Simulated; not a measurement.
**BeBH (singlet): one geometry, many settings at distance B1–H3 = 1.211 Å**

Aim: run BeBH (singlet) at one geometry under a spread of methods and options, and see what each costs and gives.

Computed with an electronic-structure code, Gaussian basis. Level: the settings change from run to run.

19 further runs of the same task are left out: 14 that didn't finish, 5 set aside as unsound or not needed. Runs told in other sessions of the task aren't counted.

**1. What is computed**

The geometry derives from a PBE0/def2-TZVP stationary point (not a proven minimum). One bond is set to the value named and the two fragments are kept rigid.

3 atoms, charge 0, spin multiplicity 1.

Atoms are counted from 1 here; the program's logs count them from 0.

Bond lengths: B1–Be2 1.916 Å, B1–H3 1.211 Å. Angles: Be2–B1–H3 119.4°.

**2. MRCISD+Q(4,2)/def2-SVP**

Contents of in.yaml:

```yaml
crystal:
  periodic: [false, false, false]
  atoms:
    - {symbol: B, position_ang: [0.000000, -0.168110, 0.784165]}
    - {symbol: Be, position_ang: [0.000000, 0.113479, -1.111448]}
    - {symbol: H, position_ang: [0.000000, 0.788488, 1.526840]}
basis:
  gaussian: {orbitals: def2-SVP}
correlation: {method: fic_mrcisd_q, electrons: outside_noble_gas, active_space: {window: {electrons: 4, orbitals: 2}}}
```

Command:

```bash
> dft run in.yaml --threads 1 --pin off --events-out ev --progress --plain --max-ram 2393MiB
```

The log of the run:

```text
Functional definition: HF
  name "HF"
  cite "Fock, Z. Phys. 61, 126 (1930) doi:10.1007/BF01340294"
  parent pbe
  exchange = exact_x
  correlation = 0
325 factors; integrals over basis functions are off by at most 1.0e-3 eV
mean field evaluation 1: about -1078.4644 eV, gradient 8.5e0 eV
mean field evaluation 2: about -1078.4804 eV, gradient 8.6e0 eV
mean field evaluation 4: about -1079.1098 eV, gradient 1.2e0 eV
mean field evaluation 8: about -1079.1363 eV, gradient 5.4e-2 eV
mean field evaluation 16: about -1070.4554 eV, gradient 1.3e1 eV
mean field evaluation 32: about -1078.8360 eV, gradient 7.1e0 eV
mean field -1079.13635637 eV, -39.6575296317 hartree, gradient 2.1e-6 eV, S^2 0.000000; 4 other end points of the search recorded, 0 dependent functions left out; unrestricted orbitals would lower it
reference -1079.13635637 eV, -39.6575296317 hartree; 5, 5 occupied and 23, 23 virtual orbitals, 325 factors
state -1079.13635637 eV, -39.6575296317 hartree
contracted CI cycle   1: correlation 0.00000000 eV, 0.0000000000 hartree, residual 1.20e1 eV
contracted CI cycle   2: correlation -3.28129575 eV, -0.1205853947 hartree, residual 2.85e0 eV
contracted CI cycle   3: correlation -3.59174928 eV, -0.1319943513 hartree, residual 1.41e0 eV
contracted CI cycle   4: correlation -3.67712289 eV, -0.1351317736 hartree, residual 7.52e-1 eV
contracted CI cycle   5: correlation -3.69761121 eV, -0.1358847058 hartree, residual 3.49e-1 eV
contracted CI cycle   6: correlation -3.70286706 eV, -0.1360778546 hartree, residual 1.79e-1 eV
contracted CI cycle   7: correlation -3.70409498 eV, -0.1361229797 hartree, residual 8.34e-2 eV
contracted CI cycle   8: correlation -3.70436359 eV, -0.1361328512 hartree, residual 4.00e-2 eV
contracted CI cycle   9: correlation -3.70442210 eV, -0.1361350011 hartree, residual 1.75e-2 eV
contracted CI cycle  10: correlation -3.70443333 eV, -0.1361354138 hartree, residual 8.43e-3 eV
contracted CI cycle  11: correlation -3.70443546 eV, -0.1361354923 hartree, residual 3.60e-3 eV
contracted CI cycle  12: correlation -3.70443586 eV, -0.1361355069 hartree, residual 1.47e-3 eV
contracted CI cycle  13: correlation -3.70443594 eV, -0.1361355099 hartree, residual 7.22e-4 eV
state -1079.13635637 eV, -39.6575296317 hartree; corrected -1083.64868149 eV, -39.8233545213 hartree
WARN: 2 active orbitals are nearly empty or full. The corrections depend on them more than the energy does, and are more stable in an active space without them
Total energy: -1083.64868149 eV, -39.8233545213 hartree
```

Run time: 0.42 s. Hardware: 1 thread of AMD EPYC 7B13, shared host.

From the report: 1 determinant; active occupations 2.00, 2.00. The report marks this result as in doubt.

**3. CCSD(T)/pcseg-2**

Contents of in.yaml:

```yaml
crystal:
  periodic: [false, false, false]
  atoms:
    - {symbol: B, position_ang: [0.000000, -0.168110, 0.784165]}
    - {symbol: Be, position_ang: [0.000000, 0.113479, -1.111448]}
    - {symbol: H, position_ang: [0.000000, 0.788488, 1.526840]}
basis:
  gaussian: {orbitals: pcseg-2}
magnetization: {spin_polarized: false}
hamiltonian: {xc: {name: B3LYP}}
correlation: {method: ccsd_t, electrons: outside_noble_gas}
scf: {lower_state_search: off}
output: {forces: true}
```

Same command.

The log of the run:

```text
Functional definition: B3LYP
  name "B3LYP"
  cite "Stephens, Devlin, Chabalowski & Frisch, J. Phys. Chem. 98, 11623 (1994) doi:10.1021/j100096a001"
  cite "Becke, Phys. Rev. A 38, 3098 (1988) doi:10.1103/PhysRevA.38.3098"
  cite "Lee, Yang & Parr, Phys. Rev. B 37, 785 (1988) doi:10.1103/PhysRevB.37.785"
  cite "Vosko, Wilk & Nusair, Can. J. Phys. 58, 1200 (1980) doi:10.1139/p80-159"
  parameter a0 = 0.2
  parameter ax = 0.72
  parameter ac = 0.81
  exchange = (1 - a0 - ax)*slater_x + ax*b88_x + a0*exact_x
  correlation = (1 - ac)*vwn_rpa_c + ac*lyp_c
these checks for a lower state are left out or cut short: starts, cluster_reference, orbital_swaps, neighbouring_geometries, increment
411 factors; integrals over basis functions are off by at most 1.4e-3 eV
mean field evaluation 1: about -1083.2628 eV, gradient 3.1e1 eV
mean field evaluation 2: about -1083.2536 eV, gradient 3.1e1 eV
mean field evaluation 4: about -1088.2030 eV, gradient 1.1e1 eV
mean field evaluation 8: about -1088.8024 eV, gradient 5.5e-1 eV
mean field evaluation 16: about -1088.8038 eV, gradient 4.4e-5 eV
mean field -1088.80381638 eV, -40.0128022341 hartree, gradient 6.4e-6 eV, S^2 0.000000; 0 other end points of the search recorded, 0 dependent functions left out; unrestricted orbitals would lower it
2 core orbitals not correlated: weight in the atoms' cores, before any rotation towards them, 1.000 or more for the frozen orbitals, at most 0.000 for the correlated occupied ones
reference -1080.11315183 eV, -39.6934262029 hartree; 3, 3 occupied and 54, 54 virtual orbitals, 411 factors
second order -3.65056945 eV of doubles, -0.15826730 eV of singles
cycle   1  -4.13790763 eV  change   -3.3e-1 eV  update   1.1e-1
cycle   2  -4.42202625 eV  change   -2.8e-1 eV  update   6.0e-2
cycle   3  -4.58468258 eV  change   -1.6e-1 eV  update   3.6e-2
cycle   4  -4.58595629 eV  change   -1.3e-3 eV  update   1.5e-2
cycle   5  -4.59785363 eV  change   -1.2e-2 eV  update   7.9e-3
cycle   6  -4.59721439 eV  change    6.4e-4 eV  update   4.2e-3
cycle   7  -4.59901830 eV  change   -1.8e-3 eV  update   2.2e-3
cycle   8  -4.59983419 eV  change   -8.2e-4 eV  update   1.1e-3
cycle   9  -4.59974202 eV  change    9.2e-5 eV  update   4.8e-4
cycle  10  -4.59980115 eV  change   -5.9e-5 eV  update   1.7e-4
cycle  11  -4.59986272 eV  change   -6.2e-5 eV  update   5.0e-5
cycle  12  -4.59985947 eV  change    3.2e-6 eV  update   1.5e-5
cycle  13  -4.59986319 eV  change   -3.7e-6 eV  update   6.1e-6
cycle  14  -4.59985752 eV  change    5.7e-6 eV  update   2.8e-6
cycle  15  -4.59985768 eV  change   -1.7e-7 eV  update   1.5e-6
cycle  16  -4.59985646 eV  change    1.2e-6 eV  update   8.4e-7
perturbative correction -0.29439322 eV, -0.0108187512 hartree
the calculation of the forces begins
Total energy: -1085.00740151 eV, -39.8732865610 hartree
Atom 0 at     0.000000    -0.168110     0.784165 Å, force    -0.000000     0.234990    -0.066701 eV/Å
Atom 1 at     0.000000     0.113479    -1.111448 Å, force     0.000000    -0.077098     0.051734 eV/Å
Atom 2 at     0.000000     0.788488     1.526840 Å, force     0.000000    -0.157892     0.014967 eV/Å
Dipole moment:    -0.000000    -0.033437    -0.089729 e Å
Checks for a lower state left out: starts, cluster_reference, orbital_swaps, neighbouring_geometries, increment
```

Wall time 2.1 s (1 thread of AMD EPYC 7B13, shared host).

From the report: correlation -4.8942 eV; T1 0.019; largest double amplitude 0.32. The orbitals are Kohn-Sham ones, so correlation energy and T1 don't compare with those on Hartree-Fock orbitals.

**4. BCCD(T)/6-31G***

Contents of in.yaml:

```yaml
crystal:
  periodic: [false, false, false]
  atoms:
    - {symbol: B, position_ang: [0.000000, -0.168110, 0.784165]}
    - {symbol: Be, position_ang: [0.000000, 0.113479, -1.111448]}
    - {symbol: H, position_ang: [0.000000, 0.788488, 1.526840]}
basis:
  gaussian: {orbitals: "6-31G*", fitting: {mean_field: def2-universal-jkfit}}
magnetization: {spin_polarized: true, initial_magnetization: 0}
hamiltonian: {xc: {name: B3LYP}}
correlation: {method: bccd_t, electrons: all}
```

The command is unchanged.

The log of the run:

```text
Functional definition: B3LYP
  name "B3LYP"
  cite "Stephens, Devlin, Chabalowski & Frisch, J. Phys. Chem. 98, 11623 (1994) doi:10.1021/j100096a001"
  cite "Becke, Phys. Rev. A 38, 3098 (1988) doi:10.1103/PhysRevA.38.3098"
  cite "Lee, Yang & Parr, Phys. Rev. B 37, 785 (1988) doi:10.1103/PhysRevB.37.785"
  cite "Vosko, Wilk & Nusair, Can. J. Phys. 58, 1200 (1980) doi:10.1139/p80-159"
  parameter a0 = 0.2
  parameter ax = 0.72
  parameter ac = 0.81
  exchange = (1 - a0 - ax)*slater_x + ax*b88_x + a0*exact_x
  correlation = (1 - ac)*vwn_rpa_c + ac*lyp_c
144 factors; integrals over basis functions are off by at most 4.2e-1 eV
mean field evaluation 1: about -1085.4487 eV, gradient 1.6e1 eV
mean field evaluation 2: about -1085.4489 eV, gradient 1.6e1 eV
mean field evaluation 4: about -1088.3666 eV, gradient 2.3e0 eV
mean field evaluation 8: about -1088.4185 eV, gradient 1.1e-1 eV
mean field evaluation 16: about -1088.4187 eV, gradient 8.8e-6 eV
mean field evaluation 32: about -1088.5538 eV, gradient 7.5e-3 eV
mean field evaluation 64: about -1074.0391 eV, gradient 1.3e1 eV
mean field -1088.80814418 eV, -40.0129612779 hartree, gradient 1.2e-6 eV, S^2 0.805384; 7 other end points of the search recorded, 0 dependent functions left out
reference -1081.29666903 eV, -39.7369196577 hartree; 5, 5 occupied and 27, 27 virtual orbitals, 144 factors
second order -2.29719263 eV of doubles, -0.19601527 eV of singles
cycle   1  -2.85115402 eV  change   -3.6e-1 eV  update   5.5e-2
cycle   2  -3.00768855 eV  change   -1.6e-1 eV  update   2.4e-2
cycle   3  -3.03349207 eV  change   -2.6e-2 eV  update   1.1e-2
cycle   4  -3.03979601 eV  change   -6.3e-3 eV  update   7.2e-3
cycle   5  -3.04352047 eV  change   -3.7e-3 eV  update   5.4e-3
cycle   6  -3.04615993 eV  change   -2.6e-3 eV  update   4.3e-3
cycle   7  -3.04955673 eV  change   -3.4e-3 eV  update   3.7e-3
cycle   8  -3.05233728 eV  change   -2.8e-3 eV  update   2.9e-3
cycle   9  -3.05371007 eV  change   -1.4e-3 eV  update   2.0e-3
cycle  10  -3.05428518 eV  change   -5.8e-4 eV  update   1.2e-3
cycle  11  -3.05468711 eV  change   -4.0e-4 eV  update   5.6e-4
cycle  12  -3.05472867 eV  change   -4.2e-5 eV  update   2.5e-4
cycle  13  -3.05465043 eV  change    7.8e-5 eV  update   1.1e-4
cycle  14  -3.05461247 eV  change    3.8e-5 eV  update   5.6e-5
cycle  15  -3.05465773 eV  change   -4.5e-5 eV  update   3.5e-5
cycle  16  -3.05468325 eV  change   -2.6e-5 eV  update   2.2e-5
cycle  17  -3.05468087 eV  change    2.4e-6 eV  update   1.3e-5
cycle  18  -3.05467779 eV  change    3.1e-6 eV  update   5.9e-6
perturbative correction -0.09921891 eV, -0.0036462278 hartree
Total energy: -1084.45056573 eV, -39.8528232236 hartree
```

Run time: 2.3 s. Hardware: 1 thread of AMD EPYC 7B13, shared host.

From the report: ⟨S²⟩ of the determinant 0.805 (pure singlet: 0.00); correlation -3.1539 eV; largest double amplitude 0.10. The determinant of BCCD(T) (⟨S²⟩ 0.81) is far from a pure spin state, so its energy mixes those of several spin states; that is harmless only where they are near-degenerate.

**5. CCSDT(Q)/B/cc-pVDZ**

Contents of in.yaml:

```yaml
crystal:
  periodic: [false, false, false]
  atoms:
    - {symbol: B, position_ang: [0.000000, -0.168110, 0.784165]}
    - {symbol: Be, position_ang: [0.000000, 0.113479, -1.111448]}
    - {symbol: H, position_ang: [0.000000, 0.788488, 1.526840]}
basis:
  gaussian: {orbitals: cc-pVDZ}
magnetization: {spin_polarized: true, initial_magnetization: 0}
hamiltonian: {xc: {name: PBE0}}
correlation: {method: ccsdt_q_b, electrons: outside_noble_gas}
```

The command is unchanged.

The log of the run:

```text
Functional definition: PBE0
  name "PBE0"
  cite "Adamo & Barone, J. Chem. Phys. 110, 6158 (1999) doi:10.1063/1.478522"
  cite "Perdew, Burke & Ernzerhof, Phys. Rev. Lett. 77, 3865 (1996) doi:10.1103/PhysRevLett.77.3865"
  parent pbe
  parameter a = 0.25
  parameter kappa = 0.804
  parameter beta = 0.06672455060314922
  exchange = (1 - a)*pbe_x(kappa = kappa, mu = beta*pi^2/3) + a*exact_x
  correlation = pbe_c(beta = beta)
598 factors; integrals over basis functions are off by at most 1.6e-7 eV
mean field evaluation 1: about -1083.2009 eV, gradient 1.5e1 eV
mean field evaluation 2: about -1083.2024 eV, gradient 1.5e1 eV
mean field evaluation 4: about -1086.2812 eV, gradient 1.9e0 eV
mean field evaluation 8: about -1086.3186 eV, gradient 1.1e-1 eV
mean field evaluation 16: about -1086.3187 eV, gradient 2.1e-6 eV
mean field evaluation 32: about -1086.5339 eV, gradient 4.7e-2 eV
mean field evaluation 64: about -1086.6471 eV, gradient 1.3e0 eV
mean field evaluation 96: about -1086.7793 eV, gradient 7.6e-1 eV
mean field -1086.82049989 eV, -39.9399166975 hartree, gradient 4.6e-6 eV, S^2 0.844745; 9 other end points of the search recorded, 0 dependent functions left out
2 core orbitals not correlated: weight in the atoms' cores, before any rotation towards them, 1.000 or more for the frozen orbitals, at most 0.000 for the correlated occupied ones
reference -1081.61065499 eV, -39.7484584290 hartree; 3, 3 occupied and 28, 28 virtual orbitals, 598 factors
second order -2.19094065 eV of doubles, -0.09790869 eV of singles
cycle   1  -2.72016880 eV  change   -4.3e-1 eV  update   6.2e-2
cycle   2  -2.96994704 eV  change   -2.5e-1 eV  update   3.1e-2
cycle   3  -3.00992648 eV  change   -4.0e-2 eV  update   1.8e-2
cycle   4  -3.02972494 eV  change   -2.0e-2 eV  update   1.3e-2
cycle   5  -3.03805276 eV  change   -8.3e-3 eV  update   9.7e-3
cycle   6  -3.04357006 eV  change   -5.5e-3 eV  update   8.5e-3
cycle   7  -3.05016132 eV  change   -6.6e-3 eV  update   7.5e-3
cycle   8  -3.05838658 eV  change   -8.2e-3 eV  update   7.0e-3
cycle   9  -3.06453738 eV  change   -6.2e-3 eV  update   6.6e-3
cycle  10  -3.07010532 eV  change   -5.6e-3 eV  update   6.2e-3
cycle  11  -3.08473048 eV  change   -1.5e-2 eV  update   6.0e-3
cycle  12  -3.11054030 eV  change   -2.6e-2 eV  update   5.4e-3
cycle  13  -3.12419091 eV  change   -1.4e-2 eV  update   4.3e-3
cycle  14  -3.14212270 eV  change   -1.8e-2 eV  update   2.8e-3
cycle  15  -3.13951335 eV  change    2.6e-3 eV  update   2.3e-3
cycle  16  -3.14305603 eV  change   -3.5e-3 eV  update   1.1e-3
cycle  17  -3.14323158 eV  change   -1.8e-4 eV  update   5.8e-4
cycle  18  -3.14291681 eV  change    3.1e-4 eV  update   3.8e-4
cycle  19  -3.14318924 eV  change   -2.7e-4 eV  update   2.3e-4
cycle  20  -3.14319194 eV  change   -2.7e-6 eV  update   1.0e-4
cycle  21  -3.14309904 eV  change    9.3e-5 eV  update   6.9e-5
cycle  22  -3.14318284 eV  change   -8.4e-5 eV  update   4.0e-5
cycle  23  -3.14320330 eV  change   -2.0e-5 eV  update   2.1e-5
cycle  24  -3.14324569 eV  change   -4.2e-5 eV  update   1.2e-5
cycle  25  -3.14326492 eV  change   -1.9e-5 eV  update   7.2e-6
cycle  26  -3.14326776 eV  change   -2.8e-6 eV  update   3.4e-6
cycle  27  -3.14326886 eV  change   -1.1e-6 eV  update   2.4e-6
cycle  28  -3.14326776 eV  change    1.1e-6 eV  update   1.5e-6
cycle  29  -3.14326537 eV  change    2.4e-6 eV  update   1.1e-6
cycle  30  -3.14326361 eV  change    1.8e-6 eV  update   7.0e-7
cycle  31  -3.14326313 eV  change    4.9e-7 eV  update   4.2e-7
perturbative correction -0.02117565 eV, -0.0007781909 hartree
Total energy: -1084.77509378 eV, -39.8647494093 hartree
```

Run time: 7 s. Hardware: 1 thread of AMD EPYC 7B13, shared host.

From the report: ⟨S²⟩ of the determinant 0.845 (pure singlet: 0.00); correlation -3.1644 eV; T1 0.105; largest double amplitude 0.38. The determinant of CCSDT(Q)/B (⟨S²⟩ 0.84) is far from a pure spin state, so its energy mixes those of several spin states; high orders of coupled cluster remove much of that, low ones don't. The orbitals are Kohn-Sham ones, so correlation energy and T1 don't compare with those on Hartree-Fock orbitals.

**6. CCSDT(Q) on RHF/cc-pVDZ**

Contents of in.yaml:

```yaml
crystal:
  periodic: [false, false, false]
  atoms:
    - {symbol: B, position_ang: [0.000000, -0.168110, 0.784165]}
    - {symbol: Be, position_ang: [0.000000, 0.113479, -1.111448]}
    - {symbol: H, position_ang: [0.000000, 0.788488, 1.526840]}
basis:
  gaussian: {orbitals: cc-pVDZ}
magnetization: {spin_polarized: false}
correlation: {method: ccsdt_q, electrons: outside_noble_gas}
accuracy: high
```

The command is unchanged.

The log of the run:

```text
Functional definition: HF
  name "HF"
  cite "Fock, Z. Phys. 61, 126 (1930) doi:10.1007/BF01340294"
  parent pbe
  exchange = exact_x
  correlation = 0
675 factors; integrals over basis functions are off by at most 2.8e-9 eV
mean field evaluation 1: about -1079.6930 eV, gradient 8.5e0 eV
mean field evaluation 2: about -1079.7038 eV, gradient 8.5e0 eV
mean field evaluation 4: about -1080.3111 eV, gradient 1.2e0 eV
mean field evaluation 8: about -1080.3364 eV, gradient 5.3e-2 eV
mean field evaluation 16: about -1079.6931 eV, gradient 8.5e0 eV
mean field evaluation 32: about -1079.1830 eV, gradient 3.3e0 eV
mean field evaluation 64: about -1078.1372 eV, gradient 1.3e0 eV
mean field evaluation 96: about -1080.3120 eV, gradient 1.1e0 eV
mean field -1080.33648518 eV, -39.7016335519 hartree, gradient 2.1e-8 eV, S^2 0.000000; 2 other end points of the search recorded, 0 dependent functions left out; unrestricted orbitals would lower it
mean field evaluation 128: about -1081.7117 eV, gradient 1.4e0 eV
determinant -1080.33648518 eV, -39.7016335519 hartree, with singles and doubles -1084.51310895 eV, -39.8551216446 hartree
determinant -1078.20085378 eV, -39.6231505457 hartree, with singles and doubles -1082.15067014 eV, -39.7683036197 hartree
unrestricted determinant -1081.82124025 eV, -39.7561972945 hartree, S^2 0.9621
2 core orbitals not correlated: weight in the atoms' cores, before any rotation towards them, 1.000 or more for the frozen orbitals, at most 0.000 for the correlated occupied ones
reference -1080.33648518 eV, -39.7016335519 hartree; 3, 3 occupied and 28, 28 virtual orbitals, 675 factors
second order -3.03627454 eV of doubles, -0.00000000 eV of singles
cycle   1  -3.65128690 eV  change   -6.2e-1 eV  update   1.2e-1
cycle   2  -4.14001936 eV  change   -4.9e-1 eV  update   7.6e-2
cycle   3  -4.41749432 eV  change   -2.8e-1 eV  update   4.4e-2
cycle   4  -4.39429970 eV  change    2.3e-2 eV  update   2.1e-2
cycle   5  -4.43751134 eV  change   -4.3e-2 eV  update   1.2e-2
cycle   6  -4.44834059 eV  change   -1.1e-2 eV  update   7.5e-3
cycle   7  -4.43748310 eV  change    1.1e-2 eV  update   4.3e-3
cycle   8  -4.44484784 eV  change   -7.4e-3 eV  update   2.7e-3
cycle   9  -4.44788508 eV  change   -3.0e-3 eV  update   1.4e-3
cycle  10  -4.44330322 eV  change    4.6e-3 eV  update   7.4e-4
cycle  11  -4.44432440 eV  change   -1.0e-3 eV  update   3.4e-4
cycle  12  -4.44459554 eV  change   -2.7e-4 eV  update   1.6e-4
cycle  13  -4.44479685 eV  change   -2.0e-4 eV  update   9.9e-5
cycle  14  -4.44475757 eV  change    3.9e-5 eV  update   6.3e-5
cycle  15  -4.44472885 eV  change    2.9e-5 eV  update   3.9e-5
cycle  16  -4.44475366 eV  change   -2.5e-5 eV  update   2.0e-5
cycle  17  -4.44475472 eV  change   -1.1e-6 eV  update   1.1e-5
cycle  18  -4.44475638 eV  change   -1.7e-6 eV  update   3.7e-6
cycle  19  -4.44475607 eV  change    3.1e-7 eV  update   1.9e-6
cycle  20  -4.44475609 eV  change   -1.5e-8 eV  update   8.8e-7
cycle  21  -4.44475607 eV  change    2.2e-8 eV  update   4.8e-7
cycle  22  -4.44475627 eV  change   -2.0e-7 eV  update   3.1e-7
cycle  23  -4.44475635 eV  change   -8.7e-8 eV  update   1.2e-7
cycle  24  -4.44475635 eV  change   -2.5e-9 eV  update   1.4e-7
cycle  25  -4.44475617 eV  change    1.9e-7 eV  update   1.3e-7
cycle  26  -4.44475610 eV  change    6.1e-8 eV  update   7.9e-8
cycle  27  -4.44475596 eV  change    1.5e-7 eV  update   5.2e-8
cycle  28  -4.44475592 eV  change    3.9e-8 eV  update   2.0e-8
cycle  29  -4.44475590 eV  change    1.7e-8 eV  update   1.1e-8
cycle  30  -4.44475589 eV  change    7.1e-9 eV  update   6.9e-9
cycle  31  -4.44475589 eV  change   3.4e-10 eV  update   3.9e-9
cycle  32  -4.44475589 eV  change    1.3e-9 eV  update   1.6e-9
cycle  33  -4.44475589 eV  change    2.9e-9 eV  update  8.1e-10
cycle  34  -4.44475589 eV  change   8.9e-10 eV  update  3.2e-10
cycle  35  -4.44475589 eV  change   9.5e-11 eV  update  1.5e-10
perturbative correction -0.01686198 eV, -0.0006196663 hartree
Total energy: -1084.79810305 eV, -39.8655949843 hartree
```

It took 2.1 s on 1 thread of AMD EPYC 7B13, shared host.

From the report: correlation -4.4616 eV; T1 0.043; largest double amplitude 0.41.

(Part 1 of 2 ends here.)
